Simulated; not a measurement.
# NS (doublet): PBE0, B3LYP, BHLYP over a scan of the distance N1–S2, 6-31G

How well do these functionals follow the top wave-function level for NS (doublet) over a scan of the distance N1–S2?

Computed with an electronic-structure code, Gaussian basis. Level: 6-31G, all electrons in the functionals.

The runs, in order: PBE0, B3LYP, BHLYP, at 1.173 Å; 1.321 Å; 1.486 Å; 1.649 Å; 1.831 Å; 2.003 Å; 2.400 Å; 2.698 Å; 3.312 Å; 4.027 Å; 5.166 Å.

35 further runs of the same task are left out: 1 for a mislabelled method, 11 for a known fault of the program, 19 that didn't finish, 4 set aside as unsound or not needed.

## 1. The system

The geometry derives from a PBE0/def2-TZVP stationary point (not a proven minimum). One bond is set to the value named and the two fragments are kept rigid.

2 atoms, charge 0, spin multiplicity 2.

Atoms are counted from 1 here; the program's logs count them from 0.

Bond lengths: N1–S2 1.486 Å.

No dispersion term is added. B3LYP takes the VWN-RPA correlation.

The geometry shown and the zero of energy belong to the point 1.486 Å. The yardstick, FCI, and other wave-function levels (R restricted, U unrestricted, valence and pair active spaces) come from earlier runs.

## 2. PBE0, 1.173 Å

The input, in.yaml:

```yaml
crystal:
  periodic: [false, false, false]
  atoms:
    - {symbol: N, position_ang: [0.000000, 0.000000, 0.000000]}
    - {symbol: S, position_ang: [0.000000, 0.000000, 1.173000]}
basis:
  gaussian: {orbitals: 6-31G}
magnetization: {spin_polarized: true, initial_magnetization: 1}
hamiltonian: {xc: {name: PBE0}}
output: {orbitals: {seedname: orbitals}}
```

Started as:

```sh
dft run in.yaml --threads 1 --pin off --events-out ev --progress --plain --max-ram 2393MiB
```

The program printed, cut to the lines that bear on the results:

```text
Functional definition: PBE0
  name "PBE0"
  cite "Adamo & Barone, J. Chem. Phys. 110, 6158 (1999) doi:10.1063/1.478522"
  cite "Perdew, Burke & Ernzerhof, Phys. Rev. Lett. 77, 3865 (1996) doi:10.1103/PhysRevLett.77.3865"
  parent pbe
[...]
274 factors; integrals over basis functions are off by at most 8.2e-5 eV
[...]
mean field -12306.30347947 eV, -452.2483113585 hartree, gradient 5.6e-5 eV, S^2 0.751446; 0 other end points of the search recorded, 0 dependent functions left out
reference -12306.30349456 eV, -452.2483119130 hartree; 12, 11 occupied and 10, 11 virtual orbitals, 274 factors
Total energy: -12306.30349456 eV, -452.2483119130 hartree
```

It took 0.21 s on 1 thread of AMD EPYC 9R45, shared host.

From the report: ⟨S²⟩ of the determinant 0.751 (pure doublet: 0.75).

The fields below are evaluated on a grid from the run's orbitals.

Frontier orbitals at PBE0/6-31G (alpha spin), with the share of their density that lies nearest to each atom:

| orbital | energy (eV) | lies on |
| --- | --- | --- |
| HOMO | -4.30 | S2 55 %; N1 45 % |
| LUMO | -1.69 | S2 52 %; N1 48 % |

ELF in a plane through or near 2 of the atoms.

Ten even steps from ' ' (0.00) to '@' (0.93):
```
                                  ..                    
                              ..::====--::..            
                              ::--******++==..          
              ..::::..        --++######****--..        
            ::--====::      ..==**%%%%%%##**==..        
          ::**##%%%%**--....::##%%@@@@@@%%##==::..      
        ..==##%%@@@@%%**==--==%%@@@@@@@@@@%%++::..      
        ..++%%%%@@@@@@%%##******##%%@@@@@@%%**::..      
        ::++%%@@@@@@%%**####++..::..**%%@@%%**::..      
        ::++%%@@@@@@++..--**--##%%%%::**@@@@**::..      
        ::++%%@@@@@@++::--**::####%%::**@@@@**::..      
        ::++%%@@@@@@##**####++..--..++%%@@%%**::..      
        ..++%%%%@@@@@@%%##******++##@@@@@@%%**::..      
        ..==##%%@@@@%%**==--==%%@@@@@@@@@@%%++::..      
          ::**##%%%%**--....::##%%@@@@@@%%##==::..      
            ::--====::      ..==**%%%%%%##**==..        
            ....::::..        --++######****--..        
                              ::--******++==..          
                              ..::====--::..            
                                                        
```
The map spans 6.4 Å across and 5.2 Å up, centred on the molecule. Atoms in the plane (x, y in Å): N1 (-0.6, 0.0), S2 (0.6, 0.0).

On the surface of density 0.002 e/bohr³ the electrostatic potential runs from -1.97 V near N1 to 1.76 V near S2.

The spin density lies nearest to N1 53 %; S2 47 %.

## 3. PBE0, 1.321 Å

The input, in.yaml:

```yaml
crystal:
  periodic: [false, false, false]
  atoms:
    - {symbol: N, position_ang: [0.000000, 0.000000, 0.000000]}
    - {symbol: S, position_ang: [0.000000, 0.000000, 1.321000]}
basis:
  gaussian: {orbitals: 6-31G}
magnetization: {spin_polarized: true, initial_magnetization: 1}
hamiltonian: {xc: {name: PBE0}}
output: {forces: true, orbitals: {seedname: orbitals}}
```

Same command.

The program printed, cut to the lines that bear on the results:

```text
Functional definition: PBE0
  name "PBE0"
  cite "Adamo & Barone, J. Chem. Phys. 110, 6158 (1999) doi:10.1063/1.478522"
  cite "Perdew, Burke & Ernzerhof, Phys. Rev. Lett. 77, 3865 (1996) doi:10.1103/PhysRevLett.77.3865"
  parent pbe
[...]
274 factors; integrals over basis functions are off by at most 1.1e-4 eV
[...]
mean field -12312.48479452 eV, -452.4754704967 hartree, gradient 8.0e-5 eV, S^2 0.752175; 0 other end points of the search recorded, 0 dependent functions left out
[...]
reference -12312.48480927 eV, -452.4754710387 hartree; 12, 11 occupied and 10, 11 virtual orbitals, 274 factors
Total energy: -12312.48480927 eV, -452.4754710387 hartree
Atom 0 at     0.000000     0.000000     0.000000 Å, force     0.000000    -0.000000   -25.443567 eV/Å
Atom 1 at     0.000000     0.000000     1.321000 Å, force    -0.000000     0.000000    25.443567 eV/Å
Dipole moment:    -0.000000    -0.000000     0.388430 e Å
```

It took 0.27 s on 1 thread of AMD EPYC 9R45, shared host.

From the report: ⟨S²⟩ of the determinant 0.752 (pure doublet: 0.75).

## 4. PBE0, 1.486 Å

The input, in.yaml:

```yaml
crystal:
  periodic: [false, false, false]
  atoms:
    - {symbol: N, position_ang: [0.000000, 0.000000, 0.000000]}
    - {symbol: S, position_ang: [0.000000, 0.000000, 1.485600]}
basis:
  gaussian: {orbitals: 6-31G}
magnetization: {spin_polarized: true, initial_magnetization: 1}
hamiltonian: {xc: {name: PBE0}}
output: {orbitals: {seedname: orbitals}}
```

Launched as before.

The program printed, cut to the lines that bear on the results:

```text
Functional definition: PBE0
  name "PBE0"
  cite "Adamo & Barone, J. Chem. Phys. 110, 6158 (1999) doi:10.1063/1.478522"
  cite "Perdew, Burke & Ernzerhof, Phys. Rev. Lett. 77, 3865 (1996) doi:10.1103/PhysRevLett.77.3865"
  parent pbe
[...]
272 factors; integrals over basis functions are off by at most 1.4e-4 eV
[...]
mean field -12314.88856591 eV, -452.5638074660 hartree, gradient 4.2e-5 eV, S^2 0.755544; 0 other end points of the search recorded, 0 dependent functions left out
reference -12314.88858008 eV, -452.5638079867 hartree; 12, 11 occupied and 10, 11 virtual orbitals, 272 factors
Total energy: -12314.88858008 eV, -452.5638079867 hartree
```

It took 0.24 s on 1 thread of AMD EPYC 9R45, shared host.

From the report: ⟨S²⟩ of the determinant 0.756 (pure doublet: 0.75).

## 5. PBE0, 1.649 Å

The input, in.yaml:

```yaml
crystal:
  periodic: [false, false, false]
  atoms:
    - {symbol: N, position_ang: [0.000000, 0.000000, 0.000000]}
    - {symbol: S, position_ang: [0.000000, 0.000000, 1.649000]}
basis:
  gaussian: {orbitals: 6-31G}
magnetization: {spin_polarized: true, initial_magnetization: 1}
hamiltonian: {xc: {name: PBE0}}
output: {forces: true, orbitals: {seedname: orbitals}}
```

Same command.

The program printed, cut to the lines that bear on the results:

```text
Functional definition: PBE0
  name "PBE0"
  cite "Adamo & Barone, J. Chem. Phys. 110, 6158 (1999) doi:10.1063/1.478522"
  cite "Perdew, Burke & Ernzerhof, Phys. Rev. Lett. 77, 3865 (1996) doi:10.1103/PhysRevLett.77.3865"
  parent pbe
[...]
274 factors; integrals over basis functions are off by at most 1.7e-4 eV
[...]
mean field -12315.15971573 eV, -452.5737720379 hartree, gradient 3.2e-5 eV, S^2 0.801998; 2 other end points of the search recorded, 0 dependent functions left out
[...]
reference -12315.15973000 eV, -452.5737725626 hartree; 12, 11 occupied and 10, 11 virtual orbitals, 274 factors
Total energy: -12315.15973000 eV, -452.5737725626 hartree
Atom 0 at     0.000000     0.000000     0.000000 Å, force     0.000000     0.000000     1.766825 eV/Å
Atom 1 at     0.000000     0.000000     1.649000 Å, force    -0.000000    -0.000000    -1.766825 eV/Å
Dipole moment:    -0.000000     0.000000     0.264987 e Å
```

Wall time 0.3 s (1 thread of AMD EPYC 9R45, shared host).

From the report: ⟨S²⟩ of the determinant 0.802 (pure doublet: 0.75).

From 1.486 Å: -6.3 kcal/mol.

## 6. PBE0, 1.831 Å

The input, in.yaml:

```yaml
crystal:
  periodic: [false, false, false]
  atoms:
    - {symbol: N, position_ang: [0.000000, 0.000000, 0.000000]}
    - {symbol: S, position_ang: [0.000000, 0.000000, 1.831000]}
basis:
  gaussian: {orbitals: 6-31G}
magnetization: {spin_polarized: true, initial_magnetization: 1}
hamiltonian: {xc: {name: PBE0}}
output: {orbitals: {seedname: orbitals}}
```

Launched as before.

The program printed, cut to the lines that bear on the results:

```text
Functional definition: PBE0
  name "PBE0"
  cite "Adamo & Barone, J. Chem. Phys. 110, 6158 (1999) doi:10.1063/1.478522"
  cite "Perdew, Burke & Ernzerhof, Phys. Rev. Lett. 77, 3865 (1996) doi:10.1103/PhysRevLett.77.3865"
  parent pbe
[...]
272 factors; integrals over basis functions are off by at most 1.8e-4 eV
[...]
mean field -12314.59682857 eV, -452.5530863165 hartree, gradient 5.4e-5 eV, S^2 1.213316; 1 other end points of the search recorded, 0 dependent functions left out
reference -12314.59684348 eV, -452.5530868644 hartree; 12, 11 occupied and 10, 11 virtual orbitals, 272 factors
Total energy: -12314.59684348 eV, -452.5530868644 hartree
```

Wall time 0.45 s (1 thread of AMD EPYC 9R45, shared host).

From the report: ⟨S²⟩ of the determinant 1.213 (pure doublet: 0.75).

From 1.486 Å: +6.7 kcal/mol.

## 7. PBE0, 2.003 Å

Changes to in.yaml since step 6:

```diff
@@ -4,3 +4,3 @@
     - {symbol: N, position_ang: [0.000000, 0.000000, 0.000000]}
-    - {symbol: S, position_ang: [0.000000, 0.000000, 1.831000]}
+    - {symbol: S, position_ang: [0.000000, 0.000000, 2.003000]}
 basis:
```

Same command.

The program printed, cut to the lines that bear on the results:

```text
Functional definition: PBE0
  name "PBE0"
  cite "Adamo & Barone, J. Chem. Phys. 110, 6158 (1999) doi:10.1063/1.478522"
  cite "Perdew, Burke & Ernzerhof, Phys. Rev. Lett. 77, 3865 (1996) doi:10.1103/PhysRevLett.77.3865"
  parent pbe
[...]
272 factors; integrals over basis functions are off by at most 1.8e-4 eV
[...]
mean field -12313.96726895 eV, -452.5299504270 hartree, gradient 1.4e-5 eV, S^2 1.535014; 3 other end points of the search recorded, 0 dependent functions left out
reference -12313.96728438 eV, -452.5299509943 hartree; 12, 11 occupied and 10, 11 virtual orbitals, 272 factors
Total energy: -12313.96728438 eV, -452.5299509943 hartree
```

Wall time 0.45 s (1 thread of AMD EPYC 9R45, shared host).

From the report: ⟨S²⟩ of the determinant 1.535 (pure doublet: 0.75). The determinant is far from a pure spin state, so its energy mixes those of several spin states (harmless only where they are near-degenerate, as at dissociation).

From 1.486 Å: +21.2 kcal/mol.

## 8. PBE0, 2.400 Å

The input, in.yaml:

```yaml
crystal:
  periodic: [false, false, false]
  atoms:
    - {symbol: N, position_ang: [0.000000, 0.000000, 0.000000]}
    - {symbol: S, position_ang: [0.000000, 0.000000, 2.400000]}
basis:
  gaussian: {orbitals: 6-31G}
magnetization: {spin_polarized: true, initial_magnetization: 1}
hamiltonian: {xc: {name: PBE0}}
output: {forces: true, orbitals: {seedname: orbitals}}
```

Same command.

The program printed, cut to the lines that bear on the results:

```text
Functional definition: PBE0
  name "PBE0"
  cite "Adamo & Barone, J. Chem. Phys. 110, 6158 (1999) doi:10.1063/1.478522"
  cite "Perdew, Burke & Ernzerhof, Phys. Rev. Lett. 77, 3865 (1996) doi:10.1103/PhysRevLett.77.3865"
  parent pbe
[...]
272 factors; integrals over basis functions are off by at most 1.9e-4 eV
[...]
mean field -12312.91105091 eV, -452.4911351301 hartree, gradient 1.8e-5 eV, S^2 2.183482; 2 other end points of the search recorded, 0 dependent functions left out
[...]
reference -12312.91106683 eV, -452.4911357150 hartree; 12, 11 occupied and 10, 11 virtual orbitals, 272 factors
Total energy: -12312.91106683 eV, -452.4911357150 hartree
Atom 0 at     0.000000     0.000000     0.000000 Å, force    -0.000000     0.000000     1.659496 eV/Å
Atom 1 at     0.000000     0.000000     2.400000 Å, force    -0.000000    -0.000000    -1.659496 eV/Å
Dipole moment:    -0.000000    -0.000000    -0.014046 e Å
```

Wall time 0.39 s (1 thread of AMD EPYC 9R45, shared host).

From the report: ⟨S²⟩ of the determinant 2.183 (pure doublet: 0.75). The determinant is far from a pure spin state, so its energy mixes those of several spin states (harmless only where they are near-degenerate, as at dissociation).

From 1.486 Å: +45.6 kcal/mol.

## 9. PBE0, 2.698 Å

Changes to in.yaml since step 8:

```diff
@@ -4,3 +4,3 @@
     - {symbol: N, position_ang: [0.000000, 0.000000, 0.000000]}
-    - {symbol: S, position_ang: [0.000000, 0.000000, 2.400000]}
+    - {symbol: S, position_ang: [0.000000, 0.000000, 2.698000]}
 basis:
```

Launched as before.

The program printed, cut to the lines that bear on the results:

```text
Functional definition: PBE0
  name "PBE0"
  cite "Adamo & Barone, J. Chem. Phys. 110, 6158 (1999) doi:10.1063/1.478522"
  cite "Perdew, Burke & Ernzerhof, Phys. Rev. Lett. 77, 3865 (1996) doi:10.1103/PhysRevLett.77.3865"
  parent pbe
[...]
272 factors; integrals over basis functions are off by at most 1.9e-4 eV
[...]
mean field -12312.57134345 eV, -452.4786511112 hartree, gradient 9.4e-6 eV, S^2 2.501861; 2 other end points of the search recorded, 0 dependent functions left out
[...]
reference -12312.57136041 eV, -452.4786517345 hartree; 12, 11 occupied and 10, 11 virtual orbitals, 272 factors
Total energy: -12312.57136041 eV, -452.4786517345 hartree
Atom 0 at     0.000000     0.000000     0.000000 Å, force     0.000000    -0.000000     0.743186 eV/Å
Atom 1 at     0.000000     0.000000     2.698000 Å, force    -0.000000     0.000000    -0.743186 eV/Å
Dipole moment:    -0.000000    -0.000000    -0.038659 e Å
```

Run time: 0.36 s. Hardware: 1 thread of AMD EPYC 9R45, shared host.

From the report: ⟨S²⟩ of the determinant 2.502 (pure doublet: 0.75). The determinant is far from a pure spin state, so its energy mixes those of several spin states (harmless only where they are near-degenerate, as at dissociation).

From 1.486 Å: +53.4 kcal/mol.

## 10. PBE0, 3.312 Å

The input, in.yaml:

```yaml
crystal:
  periodic: [false, false, false]
  atoms:
    - {symbol: N, position_ang: [0.000000, 0.000000, 0.000000]}
    - {symbol: S, position_ang: [0.000000, 0.000000, 3.312000]}
basis:
  gaussian: {orbitals: 6-31G}
magnetization: {spin_polarized: true, initial_magnetization: 1}
hamiltonian: {xc: {name: PBE0}}
output: {orbitals: {seedname: orbitals}}
```

The command is unchanged.

The program printed, cut to the lines that bear on the results:

```text
Functional definition: PBE0
  name "PBE0"
  cite "Adamo & Barone, J. Chem. Phys. 110, 6158 (1999) doi:10.1063/1.478522"
  cite "Perdew, Burke & Ernzerhof, Phys. Rev. Lett. 77, 3865 (1996) doi:10.1103/PhysRevLett.77.3865"
  parent pbe
[...]
272 factors; integrals over basis functions are off by at most 2.0e-4 eV
[...]
mean field -12312.34321608 eV, -452.4702675850 hartree, gradient 1.9e-6 eV, S^2 2.710948; 2 other end points of the search recorded, 0 dependent functions left out
reference -12312.34323395 eV, -452.4702682417 hartree; 12, 11 occupied and 10, 11 virtual orbitals, 272 factors
Total energy: -12312.34323395 eV, -452.4702682417 hartree
```

It took 0.48 s on 1 thread of AMD EPYC 9R45, shared host.

From the report: ⟨S²⟩ of the determinant 2.711 (pure doublet: 0.75). The determinant is far from a pure spin state, so its energy mixes those of several spin states (harmless only where they are near-degenerate, as at dissociation).

From 1.486 Å: +58.7 kcal/mol.

The fields below are evaluated on a grid from the run's orbitals.

Frontier orbitals at PBE0/6-31G (alpha spin), with the share of their density that lies nearest to each atom:

| orbital | energy (eV) | lies on |
| --- | --- | --- |
| HOMO-1 | -10.17 | N1 100 % |
| HOMO | -7.15 | S2 100 % |
| LUMO | -4.35 | S2 100 % |

ELF in a plane through or near 2 of the atoms.

Ten even steps from ' ' (0.00) to '@' (0.85):
```
                                                        
                                                        
                                    ....                
            ..........          ..::::::::....          
          ....::----::          ..--------::..          
        ..::==++****++..      ..--++******++--::        
        ::++##%%%%%%##==..    --**%%%%%%%%##++--..      
      ..==##%%@@@@@@@@**::  ..==##%%**++##%%##++..      
      ..++%%@@@@####@@%%--  ..++%%--::::::##%%**::      
      ..**%%@@**--::%%%%--  ..**%%::%%@@--++%%**::..    
      ..**%%@@**++::%%%%--  ..**%%::%%@@--++%%**::..    
      ..++%%@@@@**##@@%%--  ..++%%--::==::##%%**::      
      ..==##%%@@@@@@@@**::  ..==####++==##%%##++..      
        ::++##%%%%%%##==..    --**%%%%%%%%##++--..      
        ..::==++****++..      ..--++******++--::        
            ..::----::          ..--------::..          
            ..........          ..::::::::....          
                                    ....                
                                                        
                                                        
```
The map spans 8.5 Å across and 5.2 Å up, centred on the molecule. Atoms in the plane (x, y in Å): N1 (-1.7, 0.0), S2 (1.7, 0.0).

log10 of the density (e/Å³) in the same plane.

Ten even steps from '0' (-4.0) to '9' (1.9):
```
0000000000000000111111100000
0000000111100011222222110000
0000011222211112233332221000
0000122333322223334433322100
0001233333332223344444332110
0001334444433334455554432210
0012345555544344556655543211
0012455666654445566666543221
0123456777754445668876554321
0123456788755445679976654321
0123456788755445679976654321
0123456777754445667776554321
0012455666654445566666543221
0012345555544344556655543211
0001334444433334455554432210
0001223333332223344444332110
0000123333322223334443322100
0000011222211112233332221000
0000000111000011122222110000
0000000000000000111111100000
```
The map spans 8.5 Å across and 5.2 Å up, centred on the molecule. Atoms in the plane (x, y in Å): N1 (-1.7, 0.0), S2 (1.7, 0.0).

On the surface of density 0.002 e/bohr³ the electrostatic potential runs from -0.69 to 1.12 V.

The spin density lies nearest to N1 60 %; S2 40 % (beta excess).

## 11. PBE0, 4.027 Å

Changes to in.yaml since step 10:

```diff
@@ -4,3 +4,3 @@
     - {symbol: N, position_ang: [0.000000, 0.000000, 0.000000]}
-    - {symbol: S, position_ang: [0.000000, 0.000000, 3.312000]}
+    - {symbol: S, position_ang: [0.000000, 0.000000, 4.027000]}
 basis:
```

The command is unchanged.

The program printed, cut to the lines that bear on the results:

```text
Functional definition: PBE0
  name "PBE0"
  cite "Adamo & Barone, J. Chem. Phys. 110, 6158 (1999) doi:10.1063/1.478522"
  cite "Perdew, Burke & Ernzerhof, Phys. Rev. Lett. 77, 3865 (1996) doi:10.1103/PhysRevLett.77.3865"
  parent pbe
[...]
272 factors; integrals over basis functions are off by at most 3.5e-4 eV
[...]
mean field -12312.28818224 eV, -452.4682451287 hartree, gradient 2.3e-6 eV, S^2 2.747655; 1 other end points of the search recorded, 0 dependent functions left out
reference -12312.28820074 eV, -452.4682458084 hartree; 12, 11 occupied and 10, 11 virtual orbitals, 272 factors
Total energy: -12312.28820074 eV, -452.4682458084 hartree
```

It took 0.42 s on 1 thread of AMD EPYC 9R45, shared host.

From the report: ⟨S²⟩ of the determinant 2.748 (pure doublet: 0.75). The determinant is far from a pure spin state, so its energy mixes those of several spin states (harmless only where they are near-degenerate, as at dissociation).

From 1.486 Å: +60.0 kcal/mol.

## 12. PBE0, 5.166 Å

The input, in.yaml:

```yaml
crystal:
  periodic: [false, false, false]
  atoms:
    - {symbol: N, position_ang: [0.000000, 0.000000, 0.000000]}
    - {symbol: S, position_ang: [0.000000, 0.000000, 5.166000]}
basis:
  gaussian: {orbitals: 6-31G}
magnetization: {spin_polarized: true, initial_magnetization: 1}
hamiltonian: {xc: {name: PBE0}}
output: {forces: true, orbitals: {seedname: orbitals}}
```

Same command.

The program printed, cut to the lines that bear on the results:

```text
Functional definition: PBE0
  name "PBE0"
  cite "Adamo & Barone, J. Chem. Phys. 110, 6158 (1999) doi:10.1063/1.478522"
  cite "Perdew, Burke & Ernzerhof, Phys. Rev. Lett. 77, 3865 (1996) doi:10.1103/PhysRevLett.77.3865"
  parent pbe
[...]
272 factors; integrals over basis functions are off by at most 2.1e-4 eV
[...]
mean field -12312.27401530 eV, -452.4677245032 hartree, gradient 1.2e-10 eV, S^2 2.752241; 2 other end points of the search recorded, 0 dependent functions left out
[...]
reference -12312.27403532 eV, -452.4677252388 hartree; 12, 11 occupied and 10, 11 virtual orbitals, 272 factors
Total energy: -12312.27403532 eV, -452.4677252388 hartree
Atom 0 at     0.000000     0.000000     0.000000 Å, force     0.000000    -0.000000     0.002664 eV/Å
Atom 1 at     0.000000     0.000000     5.166000 Å, force    -0.000000     0.000000    -0.002664 eV/Å
Dipole moment:    -0.000000    -0.000000     0.001591 e Å
```

Wall time 1.5 s (1 thread of AMD EPYC 9R45, shared host).

From the report: ⟨S²⟩ of the determinant 2.752 (pure doublet: 0.75). The determinant is far from a pure spin state, so its energy mixes those of several spin states (harmless only where they are near-degenerate, as at dissociation).

From 1.486 Å: +60.3 kcal/mol.

(Continued in part 2 of 3.)
